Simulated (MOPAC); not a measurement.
**C2H6OS (dimethyl sulfoxide) at PM6-ORG**

What is the adiabatic ionisation energy of C2H6OS (dimethyl sulfoxide) at PM6-ORG? 

Program for the calculation: MOPAC 23.2.5.

4 further runs of the same task are left out: 1 that didn't finish, 3 set aside as unsound or not needed.

**The experiment to reproduce.**

From NIST CCCBDB, for the gas: dipole moment 3.96 D.

CRC Handbook of Chemistry and Physics quotes, for the gas at 298.15 K: heat of formation -36.2 kcal/mol.

The runs below are set against these values where they give the same quantity.

## 1. The structure to begin with

C2H6OS: 10 atoms, total charge 0, spin state singlet. As SMILES, `CS(C)=O`. All atoms were displaced at random from a relaxed shape. The run starts from this shape.

Bond lengths: C1–S2 1.791 Å, S2–C3 1.774 Å, S2–O4 1.487 Å, C1–H5 1.073 Å, C1–H6 1.120 Å, C1–H7 1.070 Å, C3–H8 1.111 Å, C3–H9 1.070 Å, C3–H10 1.093 Å. Some angles: C1–S2–C3 97.6°, C1–S2–O4 106.3°, C3–S2–O4 107.7°, S2–C1–H5 107.9°, S2–C1–H6 108.5°, S2–C1–H7 109.9°, S2–C3–H8 109.9°, S2–C3–H9 109.7°, S2–C3–H10 106.7°, H5–C1–H6 109.4°.

## 2. A structure relaxation at PM6-ORG

Contents of mol.mop:

```
PM6-ORG EF GNORM=0.01 GRADIENTS CYCLES=300 DISP PRECISE AUX(PRECISION=6) THREADS=1
PM6-ORG optimise

C     -0.533265 1     1.030988 1    -0.724481 1
S      0.367058 1    -0.516142 1    -0.792276 1
C      0.676143 1    -0.682915 1     0.946592 1
O     -0.621108 1    -1.557831 1    -1.178921 1
H     -0.872341 1     1.259062 1    -1.716773 1
H     -1.417657 1     0.898841 1    -0.050403 1
H      0.102032 1     1.805665 1    -0.348456 1
H     -0.284725 1    -0.687775 1     1.503411 1
H      1.305688 1     0.116252 1     1.278586 1
H      1.203048 1    -1.631339 1     1.082222 1
```

On the command line:

```bash
$ mopac mol.mop
```

mol.out, cut to the lines that bear on the results:

```text
MOPAC v23.2.5
PM6-ORG CALCULATION RESULTS
[...]
 *  GNORM      - EXIT WHEN GRADIENT NORM DROPS BELOW 0.010
[...]
           Empirical Formula: C2 H6 O S  =    10 atoms
      MOLECULAR POINT GROUP   :   C1
[...]
 CYCLE:     1 TIME:   0.008 TIME LEFT:  2.00D  GRAD.:    56.764 HEAT: -28.02576
[...]
 CYCLE:    45 TIME:   0.000 TIME LEFT:  2.00D  GRAD.:     0.008 HEAT: -30.21298
[...]
     SCF FIELD WAS ACHIEVED
[...]
                              SUM =        -30.21298 KCAL/MOL = FINAL HEAT OF FORMATION
          TOTAL ENERGY            =       -801.27820 EV
          ELECTRONIC ENERGY       =      -2514.44982 EV
          CORE-CORE REPULSION     =       1713.17162 EV
          COSMO AREA              =        110.46 SQUARE ANGSTROMS
          COSMO VOLUME            =         97.19 CUBIC ANGSTROMS
          GRADIENT NORM           =          0.00828          =       0.00262 PER ATOM
          IONIZATION POTENTIAL    =          8.654932 EV
          HOMO LUMO ENERGIES (EV) =         -8.655  1.227
          NO. OF FILLED LEVELS    =         13
          MOLECULAR WEIGHT        =         78.1288         POINT GROUP:  Cs
[...]
                             CARTESIAN COORDINATES
   1    C       -0.554165553     1.048755151    -0.725825014
   2    S        0.364354792    -0.519510145    -0.810939004
   3    C        0.684324308    -0.700210212     0.971008885
   4    O       -0.609344424    -1.582937548    -1.196240184
   5    H       -0.915910165     1.300515513    -1.725478830
   6    H       -1.423821008     0.981484847    -0.067365306
   7    H        0.109501522     1.840705111    -0.374323924
   8    H       -0.238079784    -0.697868703     1.557178095
   9    H        1.333374611     0.109733590     1.308502531
  10    H        1.183264898    -1.656467488     1.144686323
           Empirical Formula: C2 H6 O S  =    10 atoms
[...]
              NET ATOMIC CHARGES AND DIPOLE CONTRIBUTIONS
  ATOM NO.   TYPE          CHARGE      No. of ELECS.   s-Pop       p-Pop       d-Pop
    1          C          -0.335338        4.3353     1.02684     3.30850
    2          S           0.982505        5.0175     1.81397     2.88403     0.31949
    3          C          -0.335328        4.3353     1.02684     3.30849
    4          O          -0.795118        6.7951     1.96394     4.83118
    5          H           0.086728        0.9133     0.91327
    6          H           0.082262        0.9177     0.91774
    7          H           0.072646        0.9274     0.92735
    8          H           0.082335        0.9177     0.91766
    9          H           0.072633        0.9274     0.92737
   10          H           0.086673        0.9133     0.91333
 DIPOLE           X         Y         Z       TOTAL
 POINT-CHG.     3.795     3.677     1.020     5.381
 HYBRID        -1.459    -0.030     1.034     1.789
 SUM            2.336     3.647     2.054     4.793
[...]
 * JOB ENDED NORMALLY *
[...]
```

Run time: 0.22 s. Hardware: 1 thread of Arm Neoverse N1, shared host.

The path in brief:

```csv
step,energy from the first frame kept (eV),largest force (eV/Å)
0,0.0000,1.2668
2,-0.0520,1.0637
4,-0.0844,0.2244
6,-0.0905,0.1605
8,-0.0930,0.0602
10,-0.0938,0.0462
12,-0.0945,0.0434
14,-0.0947,0.0193
16,-0.0947,0.0089
18,-0.0948,0.0057
20,-0.0948,0.0054
22,-0.0948,0.0026
24,-0.0948,0.0017
26,-0.0948,0.0023
28,-0.0948,0.0047
30,-0.0948,0.0070
32,-0.0948,0.0023
34,-0.0946,0.0171
36,-0.0948,0.0006
38,-0.0948,0.0004
40,-0.0948,0.0005
42,-0.0948,0.0004
44,-0.0948,0.0002
```

After the run. Bond lengths: C1–S2 1.819 Å, S2–C3 1.819 Å, S2–O4 1.492 Å, C1–H5 1.092 Å, C1–H6 1.093 Å, C1–H7 1.091 Å, C3–H8 1.093 Å, C3–H9 1.091 Å, C3–H10 1.092 Å. Some angles: C1–S2–C3 97.4°, C1–S2–O4 107.3°, C3–S2–O4 107.3°, S2–C1–H5 108.8°, S2–C1–H6 112.1°, S2–C1–H7 109.5°, S2–C3–H8 112.1°, S2–C3–H9 109.5°, S2–C3–H10 108.8°, H5–C1–H6 107.6°.

## 3. The doublet cation: a geometry optimisation at PM6-ORG

Contents of job.mop:

```
pm6-org charge=1 cycles=300 uhf doublet disp gnorm=0.05 aux(precision=6) threads=1
PM6-ORG optimise

C -0.554166 1 1.048755 1 -0.725825 1
S 0.364355 1 -0.519510 1 -0.810939 1
C 0.684324 1 -0.700210 1 0.971009 1
O -0.609344 1 -1.582938 1 -1.196240 1
H -0.915910 1 1.300516 1 -1.725479 1
H -1.423821 1 0.981485 1 -0.067365 1
H 0.109502 1 1.840705 1 -0.374324 1
H -0.238080 1 -0.697869 1 1.557178 1
H 1.333375 1 0.109734 1 1.308503 1
H 1.183265 1 -1.656467 1 1.144686 1
```

On the command line:

```bash
$ mopac job.mop
```

job.out:

```text
MOPAC v23.2.5
PM6-ORG CALCULATION RESULTS

 *  PM6-ORG    - The PM6-ORG Hamiltonian to be used
 *  DOUBLET    - SPIN STATE DEFINED AS A DOUBLET
 *  UHF        - UNRESTRICTED HARTREE-FOCK CALCULATION
 *
 *
 *
 *                 CHARGE ON SYSTEM = +1
 *
 *
 *
 *  THREADS=1  - MULTI-THREADING NOT USED
 *  CYCLES=    - DO A MAXIMUM OF 300 STEPS
 *  GNORM      - EXIT WHEN GRADIENT NORM DROPS BELOW 0.050
 *  AUX        - OUTPUT AUXILIARY INFORMATION
 *  DISP       - PRINT DISPERSION AND HYDROGEN BOND ENERGIES
pm6-org charge=1 cycles=300 uhf doublet disp gnorm=0.05 aux(precision=6) threads=1
 PM6-ORG optimise

   ATOM   CHEMICAL          X               Y               Z
  NUMBER   SYMBOL      (ANGSTROMS)     (ANGSTROMS)     (ANGSTROMS)

     1       C         -0.55416600  *   1.04875500  *  -0.72582500  *
     2       S          0.36435500  *  -0.51951000  *  -0.81093900  *
     3       C          0.68432400  *  -0.70021000  *   0.97100900  *
     4       O         -0.60934400  *  -1.58293800  *  -1.19624000  *
     5       H         -0.91591000  *   1.30051600  *  -1.72547900  *
     6       H         -1.42382100  *   0.98148500  *  -0.06736500  *
     7       H          0.10950200  *   1.84070500  *  -0.37432400  *
     8       H         -0.23808000  *  -0.69786900  *   1.55717800  *
     9       H          1.33337500  *   0.10973400  *   1.30850300  *
    10       H          1.18326500  *  -1.65646700  *   1.14468600  *

          CARTESIAN COORDINATES

    NO.       ATOM           X           Y           Z

     1         C         -0.5542      1.0488     -0.7258
     2         S          0.3644     -0.5195     -0.8109
     3         C          0.6843     -0.7002      0.9710
     4         O         -0.6093     -1.5829     -1.1962
     5         H         -0.9159      1.3005     -1.7255
     6         H         -1.4238      0.9815     -0.0674
     7         H          0.1095      1.8407     -0.3743
     8         H         -0.2381     -0.6979      1.5572
     9         H          1.3334      0.1097      1.3085
    10         H          1.1833     -1.6565      1.1447

           Empirical Formula: C2 H6 O S  =    10 atoms

      MOLECULAR POINT GROUP   :   Cs

 DOUBLET STATE CALCULATION

          UHF CALCULATION, NO. OF ALPHA ELECTRONS =   13
                           NO. OF BETA  ELECTRONS =   12

          Geometry optimization using EF

          DIAGONAL MATRIX USED AS START HESSIAN

 CYCLE:     1 TIME:   0.016 TIME LEFT:  2.00D  GRAD.:   127.778 HEAT:  162.7991
 CYCLE:     2 TIME:   0.000 TIME LEFT:  2.00D  GRAD.:   154.375 HEAT:  158.5411
 CYCLE:     3 TIME:   0.016 TIME LEFT:  2.00D  GRAD.:    90.774 HEAT:  152.4054
 CYCLE:     4 TIME:   0.008 TIME LEFT:  2.00D  GRAD.:    59.779 HEAT:  150.7835
 CYCLE:     5 TIME:   0.000 TIME LEFT:  2.00D  GRAD.:    31.378 HEAT:  149.6024
 CYCLE:     6 TIME:   0.008 TIME LEFT:  2.00D  GRAD.:    38.782 HEAT:  148.8070
 CYCLE:     7 TIME:   0.008 TIME LEFT:  2.00D  GRAD.:    33.974 HEAT:  148.3500
 CYCLE:     8 TIME:   0.008 TIME LEFT:  2.00D  GRAD.:    24.437 HEAT:  147.6243
 CYCLE:     9 TIME:   0.000 TIME LEFT:  2.00D  GRAD.:    16.785 HEAT:  147.1252
 CYCLE:    10 TIME:   0.008 TIME LEFT:  2.00D  GRAD.:    12.415 HEAT:  146.9096
 CYCLE:    11 TIME:   0.000 TIME LEFT:  2.00D  GRAD.:     8.939 HEAT:  146.8177
 CYCLE:    12 TIME:   0.008 TIME LEFT:  2.00D  GRAD.:     6.118 HEAT:  146.7551
 CYCLE:    13 TIME:   0.008 TIME LEFT:  2.00D  GRAD.:     3.898 HEAT:  146.7059
 CYCLE:    14 TIME:   0.000 TIME LEFT:  2.00D  GRAD.:     3.946 HEAT:  146.6855
 CYCLE:    15 TIME:   0.000 TIME LEFT:  2.00D  GRAD.:     2.156 HEAT:  146.6751
 CYCLE:    16 TIME:   0.008 TIME LEFT:  2.00D  GRAD.:     1.360 HEAT:  146.6691
 CYCLE:    17 TIME:   0.000 TIME LEFT:  2.00D  GRAD.:     0.957 HEAT:  146.6638
 CYCLE:    18 TIME:   0.008 TIME LEFT:  2.00D  GRAD.:     1.316 HEAT:  146.6567
 CYCLE:    19 TIME:   0.000 TIME LEFT:  2.00D  GRAD.:     0.939 HEAT:  146.6552
 CYCLE:    20 TIME:   0.008 TIME LEFT:  2.00D  GRAD.:     0.754 HEAT:  146.6524
 CYCLE:    21 TIME:   0.000 TIME LEFT:  2.00D  GRAD.:     0.667 HEAT:  146.6511
 CYCLE:    22 TIME:   0.008 TIME LEFT:  2.00D  GRAD.:     0.446 HEAT:  146.6500
 CYCLE:    23 TIME:   0.008 TIME LEFT:  2.00D  GRAD.:     0.355 HEAT:  146.6495
 CYCLE:    24 TIME:   0.000 TIME LEFT:  2.00D  GRAD.:     0.261 HEAT:  146.6490
 CYCLE:    25 TIME:   0.008 TIME LEFT:  2.00D  GRAD.:     0.166 HEAT:  146.6489
 CYCLE:    26 TIME:   0.000 TIME LEFT:  2.00D  GRAD.:     0.081 HEAT:  146.6489
 CYCLE:    27 TIME:   0.000 TIME LEFT:  2.00D  GRAD.:     0.076 HEAT:  146.6489
 CYCLE:    28 TIME:   0.008 TIME LEFT:  2.00D  GRAD.:     0.059 HEAT:  146.6489
 CYCLE:    29 TIME:   0.000 TIME LEFT:  2.00D  GRAD.:     0.053 HEAT:  146.6489
 CYCLE:    30 TIME:   0.008 TIME LEFT:  2.00D  GRAD.:     0.059 HEAT:  146.6489
 CYCLE:    31 TIME:   0.000 TIME LEFT:  2.00D  GRAD.:     0.061 HEAT:  146.6489
 CYCLE:    32 TIME:   0.008 TIME LEFT:  2.00D  GRAD.:     0.062 HEAT:  146.6488
 CYCLE:    33 TIME:   0.000 TIME LEFT:  2.00D  GRAD.:     0.058 HEAT:  146.6488
 CYCLE:    34 TIME:   0.008 TIME LEFT:  2.00D  GRAD.:     0.042 HEAT:  146.6488

     GRADIENT =  0.04219 IS LESS THAN CUTOFF =  0.05000

 -------------------------------------------------------------------------------
 pm6-org charge=1 cycles=300 uhf doublet disp gnorm=0.05 aux(precision=6) threads=1
 PM6-ORG optimise

     GEOMETRY OPTIMISED USING EIGENVECTOR FOLLOWING (EF).
     SCF FIELD WAS ACHIEVED

                              PM6-ORG CALCULATION

          FINAL HEAT OF FORMATION =        146.64879 KCAL/MOL =     613.57854 KJ/MOL

          TOTAL ENERGY            =     -18302.20439 KCAL/MOL = ELECTRONIC ENERGY + CORE-CORE REPULSION
          ENERGY OF ATOMS         =      18451.79013 KCAL/MOL
                              SUM =        149.58574 KCAL/MOL
          DISPERSION ENERGY       =        -14.89783 KCAL/MOL
          H - H CORRECTION ENERGY =         11.96088 KCAL/MOL
                              SUM =        146.64879 KCAL/MOL = FINAL HEAT OF FORMATION

          TOTAL ENERGY            =       -793.65870 EV
          ELECTRONIC ENERGY       =      -2521.12379 EV
          CORE-CORE REPULSION     =       1727.46509 EV
          COSMO AREA              =        108.26 SQUARE ANGSTROMS
          COSMO VOLUME            =         93.27 CUBIC ANGSTROMS

          GRADIENT NORM           =          0.04219          =       0.01334 PER ATOM
          IONIZATION POTENTIAL    =         15.138284 EV
          ALPHA SOMO LUMO (EV)    =        -15.138 -5.663
          BETA  SOMO LUMO (EV)    =        -17.746 -6.274
          NO. OF ALPHA ELECTRONS  =         13
          NO. OF BETA  ELECTRONS  =         12
          MOLECULAR WEIGHT        =         78.1288         POINT GROUP:  Cs

          MOLECULAR DIMENSIONS (Angstroms)

            Atom       Atom       Distance
            H    10    H     5     4.66914
            H     9    O     4     3.30513
            S     2    H     8     1.61141

          SCF CALCULATIONS        =         38

          WALL-CLOCK TIME         =      0.172 SECONDS
          COMPUTATION TIME        =      0.172 SECONDS

   ATOM   CHEMICAL          X               Y               Z
  NUMBER   SYMBOL      (ANGSTROMS)     (ANGSTROMS)     (ANGSTROMS)

     1       C         -0.54453921  *   1.05698869  *  -0.77000195  *
     2       S          0.16676065  *  -0.51938953  *  -0.66754781  *
     3       C          0.72243916  *  -0.72924708  *   0.95993629  *
     4       O         -0.46425930  *  -1.58517909  *  -1.30549381  *
     5       H         -0.88820861  *   1.29273409  *  -1.79068723  *
     6       H         -1.43531495  *   1.18216636  *  -0.13562189  *
     7       H          0.16055429  *   1.85157613  *  -0.48471885  *
     8       H         -0.08861840  *  -0.74714384  *   1.70402184  *
     9       H          1.41822077  *   0.06444552  *   1.26952172  *
    10       H          1.25325631  *  -1.68560977  *   1.09798569  *

                             CARTESIAN COORDINATES

   1    C       -0.544539210     1.056988691    -0.770001949
   2    S        0.166760650    -0.519389527    -0.667547812
   3    C        0.722439157    -0.729247083     0.959936289
   4    O       -0.464259297    -1.585179085    -1.305493811
   5    H       -0.888208613     1.292734086    -1.790687230
   6    H       -1.435314951     1.182166358    -0.135621889
   7    H        0.160554294     1.851576128    -0.484718850
   8    H       -0.088618401    -0.747143835     1.704021843
   9    H        1.418220769     0.064445520     1.269521716
  10    H        1.253256312    -1.685609767     1.097985687

           Empirical Formula: C2 H6 O S  =    10 atoms

      MOLECULAR POINT GROUP   :   Cs

          ALPHA EIGENVALUES
 -46.99575 -34.74377 -29.37922 -25.97718 -22.02895 -22.01626 -21.82467 -20.41087
 -20.21706 -19.71824 -19.04991 -17.87363 -15.13828  -5.66320  -4.14271  -3.84496
  -1.90549  -1.80001  -1.62878  -0.92542   0.15518   0.21833   0.22039   0.27504
   0.46566   0.55121   0.84958

           BETA EIGENVALUES
 -45.94384 -33.80346 -29.24405 -25.38556 -21.78801 -21.73744 -21.46050 -20.31377
 -19.94132 -19.64685 -18.62719 -17.74614  -6.27400  -4.95530  -3.41683  -2.80889
  -1.41502  -1.32534  -0.83570  -0.64128   0.21118   0.31718   0.31830   0.32760
   0.48575   0.57936   1.48122

              NET ATOMIC CHARGES AND DIPOLE CONTRIBUTIONS

  ATOM NO.   TYPE          CHARGE      No. of ELECS.   s-Pop       p-Pop       d-Pop
    1          C          -0.458194        4.4582     1.02208     3.43611
    2          S           1.646242        4.3538     1.51649     2.33810     0.49917
    3          C          -0.458165        4.4582     1.02208     3.43608
    4          O          -0.603717        6.6037     1.93933     4.66438
    5          H           0.151956        0.8480     0.84804
    6          H           0.144720        0.8553     0.85528
    7          H           0.140241        0.8598     0.85976
    8          H           0.144981        0.8550     0.85502
    9          H           0.140099        0.8599     0.85990
   10          H           0.151838        0.8482     0.84816
 DIPOLE           X         Y         Z       TOTAL
 POINT-CHG.     2.513     3.294     1.560     4.427
 HYBRID        -0.591     0.125     0.563     0.825
 SUM            1.922     3.419     2.123     4.460

          ATOMIC ORBITAL ELECTRON POPULATIONS

     Atom    s        px        py        pz      x^2-y^2     xz        z^2       yz        xy
    1  C   1.02208   1.15670   1.08507   1.19434
    2  S   1.51649   0.76654   0.74601   0.82556   0.14338   0.07971   0.12245   0.07981   0.07383
    3  C   1.02208   1.16852   1.18495   1.08261
    4  O   1.93933   1.59783   1.48128   1.58527
    5  H   0.84804
    6  H   0.85528
    7  H   0.85976
    8  H   0.85502
    9  H   0.85990
   10  H   0.84816

                    (SZ)    =    0.500000
                    (S**2)  =    0.757279

          ATOMIC ORBITAL SPIN POPULATIONS

    Atom   Total    s     px     py     pz   x^2-y^2  xz     z^2    yz     xy
         Atomic
    1  C  0.0887  0.026  0.019  0.041  0.002
    2  S  0.6947  0.188  0.244  0.012  0.118  0.057  0.034  0.009  0.029  0.004
    3  C  0.0887  0.026 -0.001  0.004  0.060
    4  O  0.1191  0.004  0.127  0.019 -0.030
    5  H -0.0029 -0.003
    6  H  0.0109  0.011
    7  H -0.0037 -0.004
    8  H  0.0108  0.011
    9  H -0.0037 -0.004
   10  H -0.0028 -0.003

 *                    *
 * JOB ENDED NORMALLY *
 *                    *

 TOTAL JOB TIME:             0.19 SECONDS

 == MOPAC DONE ==
```

Run time: 0.2 s. Hardware: 1 thread of Arm Neoverse N1, shared host.

Steps, from the record of the run:

```csv
step,energy from the first frame kept (eV),largest force (eV/Å)
0,0.0000,4.2949
2,-0.4507,2.6283
4,-0.5723,0.6302
6,-0.6266,1.0290
8,-0.6797,0.3862
10,-0.6930,0.2199
12,-0.6979,0.0842
14,-0.6992,0.0549
16,-0.6997,0.0177
18,-0.7001,0.0208
20,-0.7002,0.0147
22,-0.7003,0.0085
24,-0.7003,0.0032
26,-0.7003,0.0017
28,-0.7003,0.0014
30,-0.7003,0.0015
32,-0.7003,0.0013
33,-0.7003,0.0010
```

After the run. Bond lengths: C1–S2 1.732 Å, S2–C3 1.732 Å, S2–O4 1.393 Å, C1–H5 1.102 Å, C1–H6 1.101 Å, C1–H7 1.100 Å, C3–H8 1.101 Å, C3–H9 1.100 Å, C3–H10 1.102 Å. Some angles: C1–S2–C3 107.3°, C1–S2–O4 118.9°, C3–S2–O4 118.9°, S2–C1–H5 112.2°, S2–C1–H6 113.7°, S2–C1–H7 112.3°, S2–C3–H8 113.6°, S2–C3–H9 112.3°, S2–C3–H10 112.2°, H5–C1–H6 104.9°.

## 4. What came out

At PM6-ORG:

```
                                                               quantity           value
                                run 1, PM6-ORG: total energy at the end    -29.44643 Eh
                                          run 1, PM6-ORG: dipole moment          4.79 D
                                            run 1, PM6-ORG: HOMO energy        -8.65 eV
                                            run 1, PM6-ORG: LUMO energy         1.23 eV
                                          run 1, PM6-ORG: HOMO–LUMO gap         9.88 eV
                                      run 1, PM6-ORG: dispersion energy   -64.09 kJ/mol
                                      run 1, PM6-ORG: heat of formation  -30.2 kcal/mol
                                doublet cation: total energy at the end    -29.16642 Eh
                             doublet cation: HOMO energy (over α and β)       -15.14 eV
                             doublet cation: LUMO energy (over α and β)        -6.27 eV
                                      doublet cation: dispersion energy   -62.33 kJ/mol
                                      doublet cation: heat of formation  146.6 kcal/mol
                                                   doublet cation: ⟨S²⟩           0.757
adiabatic ionisation energy (to the doublet cation, no zero-point term)        7.669 eV
```

The adiabatic ionisation energy (to the doublet cation, no zero-point term) is 7.67 eV (177 kcal/mol). The optimisation (run 1, PM6-ORG) took 44 steps and changed the energy by -0.095 eV. Experiment gives 3.96 D for the dipole moment (NIST CCCBDB), so the computed value is 0.83 D (21 %) too high. The measured heat of formation at 298 K is -36.2 kcal/mol (CRC Handbook of Chemistry and Physics); the method is off by +5.9 kcal/mol. The optimisation (doublet cation) took 33 steps and changed the energy by -0.700 eV.
